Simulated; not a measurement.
# BNH3 (quartet): wB97M-V, B2PLYP, RPA-PBE over a scan of the distance B1–H4 along a hydrogen transfer, cc-pVDZ

Aim: run BNH3 (quartet) with these functionals over a scan of the distance B1–H4 along a hydrogen transfer, and hold them against the top wave-function level at the same points.

Program: an electronic-structure code, Gaussian basis. Level of theory: cc-pVDZ, all electrons in the functionals, frozen cores in the correlation of double hybrids and RPA. These are calculated values, not measurements.

To be run: wB97M-V, B2PLYP, RPA-PBE, at 1.110 Å; 1.194 Å; 1.239 Å; 1.285 Å; 1.330 Å; 1.376 Å; 1.422 Å; 1.467 Å; 1.513 Å.

15 further runs of the same task are left out: 6 for a known fault of the program, 1 for a mislabelled method, 7 that didn't finish, 1 set aside as unsound or not needed.

## (1) What is computed

The geometry derives from fragments relaxed apart (PBE0/def2-TZVP) and kept rigid, so it is no stationary point. A hydrogen atom is moved between rigid fragments.

5 atoms, charge 0, spin multiplicity 4.

Atoms are counted from 1 here; the program's logs count them from 0.

Bond lengths: B1–H2 1.193 Å, B1–H3 1.193 Å, B1–H4 1.193 Å. Angles: H2–B1–H3 120.0°, H2–B1–H4 120.0°, H3–B1–H4 120.0°.

Geometry (Å):

```csv
atom,x (Å),y (Å),z (Å)
B1,-1.2844,0.0000,0.0000
H2,-1.8811,1.0336,0.0000
H3,-1.8811,-1.0336,0.0000
H4,-0.0909,0.0000,0.0000
N5,1.2686,0.0000,0.0000
```

No dispersion term is added; wB97M-V holds VV10 nonlocal correlation.

The geometry shown and the zero of energy belong to the point 1.194 Å. The yardstick, UCCSDT(Q), and other wave-function levels (R restricted, U unrestricted, valence and pair active spaces) come from earlier runs.

## (2) wB97M-V, 1.110 Å

Input file in.yaml:

```yaml
crystal:
  periodic: [false, false, false]
  atoms:
    - {symbol: B, position_ang: [-1.281359, 0.000000, 0.000000]}
    - {symbol: H, position_ang: [-1.878092, 1.033571, 0.000000]}
    - {symbol: H, position_ang: [-1.878092, -1.033571, 0.000000]}
    - {symbol: H, position_ang: [-0.171359, 0.000000, 0.000000]}
    - {symbol: N, position_ang: [1.271641, 0.000000, 0.000000]}
basis:
  gaussian: {orbitals: cc-pVDZ}
magnetization: {spin_polarized: true, initial_magnetization: 3}
hamiltonian: {xc: {name: wB97M-V}}
output: {orbitals: {seedname: orbitals}}
```

On the command line:

```
$ dft run in.yaml --threads 1 --pin off --events-out ev --progress --plain --max-ram 2393MiB
```

What it wrote, cut to the lines that bear on the results:

```text
Functional definition: wB97M-V
  name "wB97M-V"
  cite "Mardirossian & Head-Gordon, J. Chem. Phys. 144, 214110 (2016) doi:10.1063/1.4952647"
  cite "Becke, J. Chem. Phys. 107, 8554 (1997) doi:10.1063/1.475007"
  cite "Vydrov & Van Voorhis, J. Chem. Phys. 133, 244103 (2010) doi:10.1063/1.3521275"
  # Of w^i u^j: cxij and so on, Table III.
[...]
  gx(w, u) = 1 - cx + cx01*u + cx10*w
  gss(w, u) = css00 + css04*u^4 + css10*w + css20*w^2 + css43*w^4*u^3
  gos(w, u) = cos00 + cos10*w + (cos20 + cos21*u)*w^2 + (cos60 + cos61*u)*w^6
[...]
      + integral(e_c_pw_mod_opposite_spin*gos(b97_w_opposite, b97_u_opposite)) + vv10(b, c)
397 factors; integrals over basis functions are off by at most 1.3e-3 eV
136 factors; integrals over basis functions are off by at most 1.3e-5 eV
[...]
mean field -2207.05443920 eV, -81.1077546455 hartree, gradient 4.2e-5 eV, S^2 3.753568; 0 other end points of the search recorded, 0 dependent functions left out
reference -2207.05446845 eV, -81.1077557201 hartree; 9, 6 occupied and 34, 37 virtual orbitals, 397 factors
Total energy: -2207.05446845 eV, -81.1077557201 hartree
```

Run time: 2.4 s. Hardware: 1 thread of Arm Neoverse V2, shared host.

From the report: ⟨S²⟩ of the determinant 3.754 (pure quartet: 3.75).

## (3) wB97M-V, 1.194 Å

Input file in.yaml:

```yaml
crystal:
  periodic: [false, false, false]
  atoms:
    - {symbol: B, position_ang: [-1.284380, 0.000000, 0.000000]}
    - {symbol: H, position_ang: [-1.881114, 1.033571, 0.000000]}
    - {symbol: H, position_ang: [-1.881114, -1.033571, 0.000000]}
    - {symbol: H, position_ang: [-0.090915, 0.000000, 0.000000]}
    - {symbol: N, position_ang: [1.268620, 0.000000, 0.000000]}
basis:
  gaussian: {orbitals: cc-pVDZ}
magnetization: {spin_polarized: true, initial_magnetization: 3}
hamiltonian: {xc: {name: wB97M-V}}
output: {orbitals: {seedname: orbitals}}
```

The command is unchanged.

What it wrote, cut to the lines that bear on the results:

```text
Functional definition: wB97M-V
  name "wB97M-V"
  cite "Mardirossian & Head-Gordon, J. Chem. Phys. 144, 214110 (2016) doi:10.1063/1.4952647"
  cite "Becke, J. Chem. Phys. 107, 8554 (1997) doi:10.1063/1.475007"
  cite "Vydrov & Van Voorhis, J. Chem. Phys. 133, 244103 (2010) doi:10.1063/1.3521275"
  # Of w^i u^j: cxij and so on, Table III.
[...]
  gx(w, u) = 1 - cx + cx01*u + cx10*w
[...]
397 factors; integrals over basis functions are off by at most 1.2e-3 eV
136 factors; integrals over basis functions are off by at most 1.3e-5 eV
[...]
mean field -2207.07786788 eV, -81.1086156336 hartree, gradient 1.2e-5 eV, S^2 3.754580; 0 other end points of the search recorded, 0 dependent functions left out
reference -2207.07789726 eV, -81.1086167131 hartree; 9, 6 occupied and 34, 37 virtual orbitals, 397 factors
Total energy: -2207.07789726 eV, -81.1086167131 hartree
```

Run time: 2.4 s. Hardware: 1 thread of Arm Neoverse V2, shared host.

From the report: ⟨S²⟩ of the determinant 3.755 (pure quartet: 3.75).

## (4) wB97M-V, 1.239 Å

Input file in.yaml:

```yaml
crystal:
  periodic: [false, false, false]
  atoms:
    - {symbol: B, position_ang: [-1.286029, 0.000000, 0.000000]}
    - {symbol: H, position_ang: [-1.882762, 1.033571, 0.000000]}
    - {symbol: H, position_ang: [-1.882762, -1.033571, 0.000000]}
    - {symbol: H, position_ang: [-0.047029, 0.000000, 0.000000]}
    - {symbol: N, position_ang: [1.266971, 0.000000, 0.000000]}
basis:
  gaussian: {orbitals: cc-pVDZ}
magnetization: {spin_polarized: true, initial_magnetization: 3}
hamiltonian: {xc: {name: wB97M-V}}
output: {forces: true, orbitals: {seedname: orbitals}}
```

Same command.

What it wrote:

```text
Functional definition: wB97M-V
  name "wB97M-V"
  cite "Mardirossian & Head-Gordon, J. Chem. Phys. 144, 214110 (2016) doi:10.1063/1.4952647"
  cite "Becke, J. Chem. Phys. 107, 8554 (1997) doi:10.1063/1.475007"
  cite "Vydrov & Van Voorhis, J. Chem. Phys. 133, 244103 (2010) doi:10.1063/1.3521275"
  # Of w^i u^j: cxij and so on, Table III.
  parameter omega = 0.3/bohr
  parameter cx = 0.15
  parameter cx01 = 1.007
  parameter cx10 = 0.259
  parameter css00 = 0.443
  parameter css04 = -1.437
  parameter css10 = -4.535
  parameter css20 = -3.390
  parameter css43 = 4.278
  parameter cos00 = 1.000
  parameter cos10 = 1.358
  parameter cos20 = 2.924
  parameter cos21 = -8.812
  parameter cos60 = -1.390
  parameter cos61 = 9.142
  parameter b = 6.0
  parameter c = 0.01
  gx(w, u) = 1 - cx + cx01*u + cx10*w
  gss(w, u) = css00 + css04*u^4 + css10*w + css20*w^2 + css43*w^4*u^3
  gos(w, u) = cos00 + cos10*w + (cos20 + cos21*u)*w^2 + (cos60 + cos61*u)*w^6
  exchange = spin_sum(e_x_unif_sr(omega)*gx(b97_w, b97_u_x)) + cx*exact_x_sr(omega) + exact_x_lr(omega)
  correlation = spin_sum(e_c_pw_mod_same_spin*gss(b97_w, b97_u_same))
      + integral(e_c_pw_mod_opposite_spin*gos(b97_w_opposite, b97_u_opposite)) + vv10(b, c)
397 factors; integrals over basis functions are off by at most 1.2e-3 eV
136 factors; integrals over basis functions are off by at most 1.4e-5 eV
mean field evaluation 1: about -2206.6675 eV, gradient 6.4e0 eV
mean field evaluation 2: about -2206.9852 eV, gradient 1.9e0 eV
mean field evaluation 4: about -2207.0316 eV, gradient 2.8e-1 eV
mean field evaluation 8: about -2207.0351 eV, gradient 6.0e-3 eV
mean field evaluation 16: about -2207.0351 eV, gradient 1.3e-5 eV
mean field -2207.03513575 eV, -81.1070452565 hartree, gradient 1.3e-5 eV, S^2 3.755266; 0 other end points of the search recorded, 0 dependent functions left out
the calculation of the forces begins
reference -2207.03516521 eV, -81.1070463394 hartree; 9, 6 occupied and 34, 37 virtual orbitals, 397 factors
Total energy: -2207.03516521 eV, -81.1070463394 hartree
Atom 0 at    -1.286029     0.000000     0.000000 Å, force    -1.424625    -0.000000    -0.000000 eV/Å
Atom 1 at    -1.882762     1.033571     0.000000 Å, force    -0.073518     0.213883     0.000000 eV/Å
Atom 2 at    -1.882762    -1.033571     0.000000 Å, force    -0.073518    -0.213883     0.000000 eV/Å
Atom 3 at    -0.047029     0.000000     0.000000 Å, force    -1.197193    -0.000000     0.000000 eV/Å
Atom 4 at     1.266971     0.000000     0.000000 Å, force     2.768853     0.000000     0.000000 eV/Å
Dipole moment:    -0.116606     0.000000     0.000000 e Å
```

Wall time 2.9 s (1 thread of Arm Neoverse V2, shared host).

From the report: ⟨S²⟩ of the determinant 3.755 (pure quartet: 3.75).

From 1.194 Å: +1.0 kcal/mol.

## (5) wB97M-V, 1.285 Å

Input file in.yaml:

```yaml
crystal:
  periodic: [false, false, false]
  atoms:
    - {symbol: B, position_ang: [-1.287694, 0.000000, 0.000000]}
    - {symbol: H, position_ang: [-1.884428, 1.033571, 0.000000]}
    - {symbol: H, position_ang: [-1.884428, -1.033571, 0.000000]}
    - {symbol: H, position_ang: [-0.002694, 0.000000, 0.000000]}
    - {symbol: N, position_ang: [1.265306, 0.000000, 0.000000]}
basis:
  gaussian: {orbitals: cc-pVDZ}
magnetization: {spin_polarized: true, initial_magnetization: 3}
hamiltonian: {xc: {name: wB97M-V}}
output: {orbitals: {seedname: orbitals}}
```

Launched as before.

What it wrote, cut to the lines that bear on the results:

```text
Functional definition: wB97M-V
  name "wB97M-V"
  cite "Mardirossian & Head-Gordon, J. Chem. Phys. 144, 214110 (2016) doi:10.1063/1.4952647"
  cite "Becke, J. Chem. Phys. 107, 8554 (1997) doi:10.1063/1.475007"
  cite "Vydrov & Van Voorhis, J. Chem. Phys. 133, 244103 (2010) doi:10.1063/1.3521275"
  # Of w^i u^j: cxij and so on, Table III.
[...]
  gx(w, u) = 1 - cx + cx01*u + cx10*w
[...]
397 factors; integrals over basis functions are off by at most 1.2e-3 eV
136 factors; integrals over basis functions are off by at most 1.4e-5 eV
[...]
mean field -2206.97270020 eV, -81.1047507925 hartree, gradient 8.6e-5 eV, S^2 3.755960; 0 other end points of the search recorded, 0 dependent functions left out
reference -2206.97272976 eV, -81.1047518788 hartree; 9, 6 occupied and 34, 37 virtual orbitals, 397 factors
Total energy: -2206.97272976 eV, -81.1047518788 hartree
```

It took 2.4 s on 1 thread of Arm Neoverse V2, shared host.

From the report: ⟨S²⟩ of the determinant 3.756 (pure quartet: 3.75).

From 1.194 Å: +2.4 kcal/mol.

## (6) wB97M-V, 1.330 Å

Input file in.yaml:

```yaml
crystal:
  periodic: [false, false, false]
  atoms:
    - {symbol: B, position_ang: [-1.289323, 0.000000, 0.000000]}
    - {symbol: H, position_ang: [-1.886057, 1.033571, 0.000000]}
    - {symbol: H, position_ang: [-1.886057, -1.033571, 0.000000]}
    - {symbol: H, position_ang: [0.040677, 0.000000, 0.000000]}
    - {symbol: N, position_ang: [1.263677, 0.000000, 0.000000]}
basis:
  gaussian: {orbitals: cc-pVDZ}
magnetization: {spin_polarized: true, initial_magnetization: 3}
hamiltonian: {xc: {name: wB97M-V}}
output: {forces: true, orbitals: {seedname: orbitals}}
```

The command is unchanged.

What it wrote:

```text
Functional definition: wB97M-V
  name "wB97M-V"
  cite "Mardirossian & Head-Gordon, J. Chem. Phys. 144, 214110 (2016) doi:10.1063/1.4952647"
  cite "Becke, J. Chem. Phys. 107, 8554 (1997) doi:10.1063/1.475007"
  cite "Vydrov & Van Voorhis, J. Chem. Phys. 133, 244103 (2010) doi:10.1063/1.3521275"
  # Of w^i u^j: cxij and so on, Table III.
  parameter omega = 0.3/bohr
  parameter cx = 0.15
  parameter cx01 = 1.007
  parameter cx10 = 0.259
  parameter css00 = 0.443
  parameter css04 = -1.437
  parameter css10 = -4.535
  parameter css20 = -3.390
  parameter css43 = 4.278
  parameter cos00 = 1.000
  parameter cos10 = 1.358
  parameter cos20 = 2.924
  parameter cos21 = -8.812
  parameter cos60 = -1.390
  parameter cos61 = 9.142
  parameter b = 6.0
  parameter c = 0.01
  gx(w, u) = 1 - cx + cx01*u + cx10*w
  gss(w, u) = css00 + css04*u^4 + css10*w + css20*w^2 + css43*w^4*u^3
  gos(w, u) = cos00 + cos10*w + (cos20 + cos21*u)*w^2 + (cos60 + cos61*u)*w^6
  exchange = spin_sum(e_x_unif_sr(omega)*gx(b97_w, b97_u_x)) + cx*exact_x_sr(omega) + exact_x_lr(omega)
  correlation = spin_sum(e_c_pw_mod_same_spin*gss(b97_w, b97_u_same))
      + integral(e_c_pw_mod_opposite_spin*gos(b97_w_opposite, b97_u_opposite)) + vv10(b, c)
397 factors; integrals over basis functions are off by at most 1.4e-3 eV
136 factors; integrals over basis functions are off by at most 1.3e-5 eV
mean field evaluation 1: about -2206.5444 eV, gradient 6.7e0 eV
mean field evaluation 2: about -2206.8524 eV, gradient 2.3e0 eV
mean field evaluation 4: about -2206.9010 eV, gradient 2.9e-1 eV
mean field evaluation 8: about -2206.9043 eV, gradient 7.7e-3 eV
mean field evaluation 16: about -2206.9043 eV, gradient 1.3e-5 eV
mean field -2206.90427052 eV, -81.1022360481 hartree, gradient 1.3e-5 eV, S^2 3.756521; 0 other end points of the search recorded, 0 dependent functions left out
the calculation of the forces begins
reference -2206.90430017 eV, -81.1022371377 hartree; 9, 6 occupied and 34, 37 virtual orbitals, 397 factors
Total energy: -2206.90430017 eV, -81.1022371377 hartree
Atom 0 at    -1.289323     0.000000     0.000000 Å, force    -0.968616    -0.000000    -0.000000 eV/Å
Atom 1 at    -1.886057     1.033571     0.000000 Å, force    -0.024326     0.247196     0.000000 eV/Å
Atom 2 at    -1.886057    -1.033571     0.000000 Å, force    -0.024326    -0.247196     0.000000 eV/Å
Atom 3 at     0.040677     0.000000     0.000000 Å, force    -1.544234     0.000000     0.000000 eV/Å
Atom 4 at     1.263677     0.000000     0.000000 Å, force     2.561501     0.000000     0.000000 eV/Å
Dipole moment:    -0.166157     0.000000     0.000000 e Å
```

Run time: 2.9 s. Hardware: 1 thread of Arm Neoverse V2, shared host.

From the report: ⟨S²⟩ of the determinant 3.757 (pure quartet: 3.75).

From 1.194 Å: +4.0 kcal/mol.

## (7) wB97M-V, 1.376 Å

Input file in.yaml:

```yaml
crystal:
  periodic: [false, false, false]
  atoms:
    - {symbol: B, position_ang: [-1.290989, 0.000000, 0.000000]}
    - {symbol: H, position_ang: [-1.887722, 1.033571, 0.000000]}
    - {symbol: H, position_ang: [-1.887722, -1.033571, 0.000000]}
    - {symbol: H, position_ang: [0.085011, 0.000000, 0.000000]}
    - {symbol: N, position_ang: [1.262011, 0.000000, 0.000000]}
basis:
  gaussian: {orbitals: cc-pVDZ}
magnetization: {spin_polarized: true, initial_magnetization: 3}
hamiltonian: {xc: {name: wB97M-V}}
output: {orbitals: {seedname: orbitals}}
```

Same command.

What it wrote, cut to the lines that bear on the results:

```text
Functional definition: wB97M-V
  name "wB97M-V"
  cite "Mardirossian & Head-Gordon, J. Chem. Phys. 144, 214110 (2016) doi:10.1063/1.4952647"
  cite "Becke, J. Chem. Phys. 107, 8554 (1997) doi:10.1063/1.475007"
  cite "Vydrov & Van Voorhis, J. Chem. Phys. 133, 244103 (2010) doi:10.1063/1.3521275"
  # Of w^i u^j: cxij and so on, Table III.
[...]
  gx(w, u) = 1 - cx + cx01*u + cx10*w
[...]
399 factors; integrals over basis functions are off by at most 9.1e-4 eV
136 factors; integrals over basis functions are off by at most 1.3e-5 eV
[...]
mean field -2206.83324728 eV, -81.0996259921 hartree, gradient 1.2e-5 eV, S^2 3.756856; 0 other end points of the search recorded, 0 dependent functions left out
reference -2206.83327700 eV, -81.0996270844 hartree; 9, 6 occupied and 34, 37 virtual orbitals, 399 factors
Total energy: -2206.83327700 eV, -81.0996270844 hartree
```

Run time: 2.4 s. Hardware: 1 thread of Arm Neoverse V2, shared host.

From the report: ⟨S²⟩ of the determinant 3.757 (pure quartet: 3.75).

From 1.194 Å: +5.6 kcal/mol.

## (8) wB97M-V, 1.422 Å

Input file in.yaml:

```yaml
crystal:
  periodic: [false, false, false]
  atoms:
    - {symbol: B, position_ang: [-1.292654, 0.000000, 0.000000]}
    - {symbol: H, position_ang: [-1.889387, 1.033571, 0.000000]}
    - {symbol: H, position_ang: [-1.889387, -1.033571, 0.000000]}
    - {symbol: H, position_ang: [0.129346, 0.000000, 0.000000]}
    - {symbol: N, position_ang: [1.260346, 0.000000, 0.000000]}
basis:
  gaussian: {orbitals: cc-pVDZ}
magnetization: {spin_polarized: true, initial_magnetization: 3}
hamiltonian: {xc: {name: wB97M-V}}
output: {forces: true, orbitals: {seedname: orbitals}}
```

The command is unchanged.

What it wrote:

```text
Functional definition: wB97M-V
  name "wB97M-V"
  cite "Mardirossian & Head-Gordon, J. Chem. Phys. 144, 214110 (2016) doi:10.1063/1.4952647"
  cite "Becke, J. Chem. Phys. 107, 8554 (1997) doi:10.1063/1.475007"
  cite "Vydrov & Van Voorhis, J. Chem. Phys. 133, 244103 (2010) doi:10.1063/1.3521275"
  # Of w^i u^j: cxij and so on, Table III.
  parameter omega = 0.3/bohr
  parameter cx = 0.15
  parameter cx01 = 1.007
  parameter cx10 = 0.259
  parameter css00 = 0.443
  parameter css04 = -1.437
  parameter css10 = -4.535
  parameter css20 = -3.390
  parameter css43 = 4.278
  parameter cos00 = 1.000
  parameter cos10 = 1.358
  parameter cos20 = 2.924
  parameter cos21 = -8.812
  parameter cos60 = -1.390
  parameter cos61 = 9.142
  parameter b = 6.0
  parameter c = 0.01
  gx(w, u) = 1 - cx + cx01*u + cx10*w
  gss(w, u) = css00 + css04*u^4 + css10*w + css20*w^2 + css43*w^4*u^3
  gos(w, u) = cos00 + cos10*w + (cos20 + cos21*u)*w^2 + (cos60 + cos61*u)*w^6
  exchange = spin_sum(e_x_unif_sr(omega)*gx(b97_w, b97_u_x)) + cx*exact_x_sr(omega) + exact_x_lr(omega)
  correlation = spin_sum(e_c_pw_mod_same_spin*gss(b97_w, b97_u_same))
      + integral(e_c_pw_mod_opposite_spin*gos(b97_w_opposite, b97_u_opposite)) + vv10(b, c)
399 factors; integrals over basis functions are off by at most 8.5e-4 eV
136 factors; integrals over basis functions are off by at most 1.3e-5 eV
mean field evaluation 1: about -2206.3884 eV, gradient 7.2e0 eV
mean field evaluation 2: about -2206.7010 eV, gradient 2.8e0 eV
mean field evaluation 4: about -2206.7584 eV, gradient 2.4e-1 eV
mean field evaluation 8: about -2206.7608 eV, gradient 6.1e-3 eV
mean field evaluation 16: about -2205.8667 eV, gradient 4.5e0 eV
mean field -2206.76082291 eV, -81.0969644459 hartree, gradient 1.2e-5 eV, S^2 3.756888; 1 other end points of the search recorded, 0 dependent functions left out
the calculation of the forces begins
reference -2206.76085270 eV, -81.0969655404 hartree; 9, 6 occupied and 34, 37 virtual orbitals, 399 factors
Total energy: -2206.76085270 eV, -81.0969655404 hartree
Atom 0 at    -1.292654     0.000000     0.000000 Å, force    -1.122919     0.000000     0.000000 eV/Å
Atom 1 at    -1.889387     1.033571     0.000000 Å, force     0.023415     0.285002    -0.000000 eV/Å
Atom 2 at    -1.889387    -1.033571     0.000000 Å, force     0.023415    -0.285002    -0.000000 eV/Å
Atom 3 at     0.129346     0.000000     0.000000 Å, force    -1.633633     0.000000     0.000000 eV/Å
Atom 4 at     1.260346     0.000000     0.000000 Å, force     2.709723    -0.000000     0.000000 eV/Å
Dipole moment:    -0.216952     0.000000    -0.000000 e Å
```

It took 3 s on 1 thread of Arm Neoverse V2, shared host.

From the report: ⟨S²⟩ of the determinant 3.757 (pure quartet: 3.75).

From 1.194 Å: +7.3 kcal/mol.

## (9) wB97M-V, 1.467 Å

Input file in.yaml:

```yaml
crystal:
  periodic: [false, false, false]
  atoms:
    - {symbol: B, position_ang: [-1.294283, 0.000000, 0.000000]}
    - {symbol: H, position_ang: [-1.891016, 1.033571, 0.000000]}
    - {symbol: H, position_ang: [-1.891016, -1.033571, 0.000000]}
    - {symbol: H, position_ang: [0.172717, 0.000000, 0.000000]}
    - {symbol: N, position_ang: [1.258717, 0.000000, 0.000000]}
basis:
  gaussian: {orbitals: cc-pVDZ}
magnetization: {spin_polarized: true, initial_magnetization: 3}
hamiltonian: {xc: {name: wB97M-V}}
output: {orbitals: {seedname: orbitals}}
```

The command is unchanged.

What it wrote, cut to the lines that bear on the results:

```text
Functional definition: wB97M-V
  name "wB97M-V"
  cite "Mardirossian & Head-Gordon, J. Chem. Phys. 144, 214110 (2016) doi:10.1063/1.4952647"
  cite "Becke, J. Chem. Phys. 107, 8554 (1997) doi:10.1063/1.475007"
  cite "Vydrov & Van Voorhis, J. Chem. Phys. 133, 244103 (2010) doi:10.1063/1.3521275"
  # Of w^i u^j: cxij and so on, Table III.
[...]
  gx(w, u) = 1 - cx + cx01*u + cx10*w
[...]
397 factors; integrals over basis functions are off by at most 1.4e-3 eV
136 factors; integrals over basis functions are off by at most 1.3e-5 eV
[...]
mean field -2206.68091478 eV, -81.0940278763 hartree, gradient 4.4e-5 eV, S^2 3.756644; 1 other end points of the search recorded, 0 dependent functions left out
reference -2206.68094461 eV, -81.0940289724 hartree; 9, 6 occupied and 34, 37 virtual orbitals, 397 factors
Total energy: -2206.68094461 eV, -81.0940289724 hartree
```

Wall time 2.8 s (1 thread of Arm Neoverse V2, shared host).

From the report: ⟨S²⟩ of the determinant 3.757 (pure quartet: 3.75).

From 1.194 Å: +9.2 kcal/mol.

[end of part 1 of 3]
